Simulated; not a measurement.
In DFT-LDA with PAW potentials, Si₂Mo in the MoSi2 or CaC2 type structure (I4/mmm) relaxes to a = 3.174 Å, c = 7.777 Å. Against the elements it lies at -0.59 eV/atom, with no fitted shifts.

Electronic character: metallic (no gap).

An equation-of-state fit gives a bulk modulus of 2240 kbar. The highest mode at Γ lies at 439 cm⁻¹.

Measured, for comparison: a (Å) 3.205 [temperature not stated; as given in Orest Pavlosiuk, Przemysław Wojciech Swatek, Jian-Ping Wang et al., Physical review. B. (2022), arXiv:2202.05362] against 3.174; c (Å) 7.845 [temperature not stated; as given in Orest Pavlosiuk, Przemysław Wojciech Swatek, Jian-Ping Wang et al., Physical review. B. (2022), arXiv:2202.05362] against 7.777; ΔH_f (eV/atom) -0.50 [room temperature; 298 K; as given in Amanda Wang, Ryan Kingsbury, Matthew McDermott et al., Scientific Reports (2021), doi:10.1038/s41598-021-94550-5] against -0.59. The calculation is for a static lattice.

The LDA relaxation kept the symmetry of its start; of distortions, only those at the zone centre were tested. The run is not spin-polarised. As this level gives no gap, phonon frequencies hold no LO–TO term and depend on the k-mesh and smearing (Fermi–Dirac, 0.1 eV here). The references are the lowest solids computed at this level, not always the standard phases. Scalar-relativistic: spin–orbit coupling is off unless named, which matters more the heavier the elements.

Potentials: the later of the program's two PAW sets.
